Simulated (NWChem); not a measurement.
**NOF (nitrosyl fluoride): B3LYP/6-31G(d) (Cartesian functions)**

Aim: the vertical ionisation energy of NOF (nitrosyl fluoride) at B3LYP/6-31G* (Cartesian functions), from 2 runs. 

The calculation is run with NWChem 7.3.0.

3 further runs of the same task are left out: 3 set aside as unsound or not needed. Runs told in other sessions of the task aren't counted.

**Measured values to compare with.**

From NIST CCCBDB; in doubt, as an older value, an estimate or one at odds with other calculations, for the gas: dipole moment 1.81 D.

The runs below are set against these values where they give the same quantity.

## (1) Starting point

NOF: 3 atoms, total charge 0, spin state singlet. SMILES: `O=NF`. The coordinates come from a PBE0-D4/def2-TZVP relaxation.

Bond lengths: O1–N2 1.127 Å, N2–F3 1.483 Å. Angles: O1–N2–F3 110.4°.

## (2) Energy and forces at B3LYP/6-31G(d) (Cartesian functions)

run.py reads:

```python
from ase import Atoms
from ase.calculators.nwchem import NWChem

molecule = Atoms('ONF', positions=[
    [0.868350, 0.242970, 0.504740],
    [0.148930, -0.482540, 0.029910],
    [-1.017290, 0.239580, -0.534650],
])

calc = NWChem(
    label='job',
    theory='dft',
    memory='2200 mb',
    basis='6-31G*',
    dft={'xc': 'b3lyp', 'mult': '1', 'grid': 'xfine', 'convergence': 'energy 1e-08', 'iterations': '100', 'mulliken': None},
)
molecule.calc = calc

forces = molecule.get_forces()
print(f"energy = {molecule.get_potential_energy():.6f} eV")
print("forces (eV/A):")
for s, f in zip(molecule.symbols, forces):
    print(f"{s:2s} {f[0]:10.5f} {f[1]:10.5f} {f[2]:10.5f}")
print("dipole (e A):", molecule.get_dipole_moment().round(4))
```

Started as:

```
$ export ASE_NWCHEM_COMMAND="nwchem PREFIX.nwi > PREFIX.nwo"
$ python run.py
```

The program printed:

```text
energy = -6250.494228 eV
forces (eV/A):
O     1.71678    1.65651    1.12501
N    -1.42547   -1.79077   -0.97902
F    -0.29131    0.13426   -0.14599
dipole (e A): [ 0.1972 -0.0643  0.1017]
```

The calculator wrote job.nwi:

```
title "job"

permanent_dir job

scratch_dir job

start job

geometry units angstrom nocenter noautosym noautoz
  O  8.6834999999999996e-01 2.4296999999999999e-01 5.0473999999999997e-01
  N  1.4893000000000001e-01 -4.8254000000000002e-01 2.9909999999999999e-02
  F  -1.0172900000000000e+00 2.3957999999999999e-01 -5.3464999999999996e-01
end

memory 2200 mb

basis noprint
   * library 6-31G*
end

dft
  xc b3lyp
  mult 1
  grid xfine
  convergence energy 1e-08
  iterations 100
  mulliken
end

task dft gradient
```

job.nwo:

```text
Northwest Computational Chemistry Package (NWChem) 7.3.0
             --------------------------------------------------------

           Job information
           ---------------

    nwchem branch   = 7.3.0
    use scalapack   = T
    input           = job.nwi
    prefix          = job.
    data base       = job/job.db
    status          = startup
    nproc           =        1

           Memory information
           ------------------

    heap     =     72089594 doubles =      550.0 Mbytes
    stack    =     72089599 doubles =      550.0 Mbytes
    global   =    144179200 doubles =     1100.0 Mbytes (distinct from heap & stack)
    total    =    288358393 doubles =     2200.0 Mbytes
    verify   = yes
    hardfail = no

           Directory information
           ---------------------

  0 permanent = job
  0 scratch   = job

[... 70 lines left out ...]
  convergence criterion.
[... 17 lines left out ...]
          Convergence on gradient requested:  5.00D-04
[... 26 lines left out ...]
          Convergence aids based upon iterative change in
[... 28 lines left out ...]
 1-e energy   =    -448.368818
[... 41 lines left out ...]
         Total DFT energy =     -229.701428016584
[... 2 lines left out ...]
    Exchange-Corr. energy =      -25.806742120969
[... 379 lines left out ...]
          Convergence on energy requested:  1.00D-08
[... 24 lines left out ...]
          Spatial weights used:  Erf1
[... 4 lines left out ...]
          total energy or number of iterations.
[... 18 lines left out ...]
                            NWChem DFT Gradient Module
                            --------------------------

                                        job

  charge          =   0.00
  wavefunction    = closed shell

                         DFT ENERGY GRADIENTS

    atom               coordinates                        gradient
                 x          y          z           x          y          z
   1 O       1.640944   0.459147   0.953820   -0.033386  -0.032214  -0.021878
   2 N       0.281437  -0.911868   0.056522    0.027721   0.034825   0.019039
   3 F      -1.922399   0.452741  -1.010342    0.005665  -0.002611   0.002839

                 ----------------------------------------
                 |  Time  |  1-e(secs)   |  2-e(secs)   |
                 ----------------------------------------
                 |  CPU   |       0.00   |       0.74   |
                 ----------------------------------------
                 |  WALL  |       0.00   |       0.74   |
                 ----------------------------------------

 Task  times  cpu:        6.8s     wall:        6.8s
 Total times  cpu:        6.8s     wall:        6.8s
```

It took 8.1 s on 1 thread of Intel Xeon Platinum 8375C at 2.90GHz (Ice Lake), shared host; peak memory 0.12 GiB.

## (3) The doublet cation: a single-point energy at UB3LYP/6-31G(d) (Cartesian functions)

run.py reads:

```python
from ase import Atoms
from ase.calculators.nwchem import NWChem

mol = Atoms(['O', 'N', 'F'], positions=[
    [0.868350, 0.242970, 0.504740],
    [0.148930, -0.482540, 0.029910],
    [-1.017290, 0.239580, -0.534650],
])

calc = NWChem(
    label='a',
    theory='dft',
    memory='2200 mb',
    basis='6-31G*',
    charge=1,
    dft={'xc': 'b3lyp', 'mult': '2', 'grid': 'xfine', 'convergence': 'energy 1e-08', 'iterations': '100', 'mulliken': None, 'print': 'low'},
    task='energy',
)
mol.calc = calc

print(f"energy = {mol.get_potential_energy():.6f} eV")
```

Started as:

```
$ export ASE_NWCHEM_COMMAND="nwchem PREFIX.nwi > PREFIX.nwo"
$ python run.py
```

The program printed:

```text
energy = -6237.677878 eV
```

The calculator wrote a.nwi:

```
title "a"

permanent_dir a

scratch_dir a

start a

geometry units angstrom nocenter noautosym noautoz
  O  8.6834999999999996e-01 2.4296999999999999e-01 5.0473999999999997e-01
  N  1.4893000000000001e-01 -4.8254000000000002e-01 2.9909999999999999e-02
  F  -1.0172900000000000e+00 2.3957999999999999e-01 -5.3464999999999996e-01
end

charge 1

memory 2200 mb

basis noprint
   * library 6-31G*
end

dft
  xc b3lyp
  mult 2
  grid xfine
  convergence energy 1e-08
  iterations 100
  mulliken
  print low
end

task dft energy
```

a.nwo:

```text
Northwest Computational Chemistry Package (NWChem) 7.3.0
             --------------------------------------------------------

           Job information
           ---------------

    nwchem branch   = 7.3.0
    use scalapack   = T
    input           = a.nwi
    prefix          = a.
    data base       = a/a.db
    status          = startup
    nproc           =        1

           Memory information
           ------------------

    heap     =     72089594 doubles =      550.0 Mbytes
    stack    =     72089599 doubles =      550.0 Mbytes
    global   =    144179200 doubles =     1100.0 Mbytes (distinct from heap & stack)
    total    =    288358393 doubles =     2200.0 Mbytes
    verify   = yes
    hardfail = no

           Directory information
           ---------------------

  0 permanent = a
  0 scratch   = a

[... 29 lines left out ...]
            Nuclear Dipole moment (a.u.)
[... 56 lines left out ...]
   convergence    iter        energy       DeltaE   RMS-Dens  Diis-err    time
[... 13 lines left out ...]
         Total DFT energy =     -229.230435850983
      One electron energy =     -438.640611220308
           Coulomb energy =      168.252584122286
    Exchange-Corr. energy =      -25.315335262747
 Nuclear repulsion energy =       66.472926509786
[... 25 lines left out ...]
     -------------------------------------------
      Total Density - Lowdin Population Analysis
     -------------------------------------------

    Atom       Charge   Shell Charges
 -----------   ------   -------------------------------------------------------
    1 O    8     7.64   1.98  0.78  2.55  0.46  1.31  0.57
    2 N    7     6.47   1.97  0.62  1.89  0.42  0.93  0.64
    3 F    9     8.89   1.98  0.91  3.04  0.54  1.91  0.51

     ------------------------------------------
      Spin Density - Lowdin Population Analysis
     ------------------------------------------

    Atom       Charge   Shell Charges
 -----------   ------   -------------------------------------------------------
    1 O    8     0.40   0.00  0.01  0.31 -0.00  0.09 -0.00
    2 N    7     0.17   0.00  0.04  0.05  0.03  0.01  0.04
    3 F    9     0.43  -0.00  0.00  0.34 -0.00  0.10 -0.00

     --------------------------
     Expectation value of S2:
     --------------------------
      <S2> =      0.7647 (Exact =     0.7500)

 Task  times  cpu:       17.8s     wall:       17.8s
 Total times  cpu:       17.8s     wall:       17.8s
```

Run time: 19 s. Hardware: 1 thread of Intel Xeon Platinum 8375C at 2.90GHz (Ice Lake), shared host; peak memory 0.12 GiB.

## (4) Results

At B3LYP/6-31G* (Cartesian functions):

| quantity | value |
| --- | --- |
| singlet NOF: total energy | -229.70143 Eh |
| singlet NOF: dipole moment | 1.11 D |
| singlet NOF: HOMO energy | -9.05 eV |
| singlet NOF: LUMO energy | -3.17 eV |
| singlet NOF: HOMO–LUMO gap | 5.89 eV |
| singlet NOF: largest force on an atom | 2.638 eV/Å |
| doublet cation: total energy | -229.23044 Eh |
| doublet cation: ⟨S²⟩ | 0.765 |
| vertical ionisation energy (to the doublet cation) | 12.816 eV |

**Reading.** The vertical ionisation energy comes to 12.82 eV (1237 kJ/mol). The largest force (singlet NOF) is 2.64 eV/Å: the shape isn't a stationary point for this species at this level. −ε(HOMO) before ionisation, 9.05 eV, is 3.76 eV below this ionisation energy. Mulliken charges (singlet NOF) run from -0.28 on F3 to +0.37 on N2; they depend strongly on the basis. At B3LYP/6-31G*: Experiment gives 1.81 D for the dipole moment (NIST CCCBDB; in doubt, as an older value, an estimate or one at odds with other calculations), so the computed value is 0.70 D (39 %) too low.
